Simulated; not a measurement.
**Question.** Ge (diamond, Fd-3m) is relaxed with the unnamed program at the PBE+D3(BJ) level (PAW). What lattice parameters of the conventional cell result?

**Answer.** a = 5.700 Å.

**Question.** Is it a metal or does it have a gap at this level?

**Answer.** No gap at this level.

Measured, for comparison: gap (eV) 0.79 [static lattice; as given in Anna Miglio, Véronique Brousseau-Couture, Emile Godbout et al., npj Computational Materials (2020), arXiv:2011.12765] against 0.00 (no spin–orbit coupling); a (Å) 5.644 [static lattice; 0 K; as given in Daniel Mejia-Rodriguez, S. B. Trickey, Physical review. B. (2018), arXiv:1807.09216] against 5.700. The calculation is for a static lattice.

Symmetry was held in the PBE+D3(BJ) relaxation. Scalar-relativistic: spin–orbit coupling is off unless named, which matters more the heavier the elements.

Potentials: the later of the program's two PAW sets.
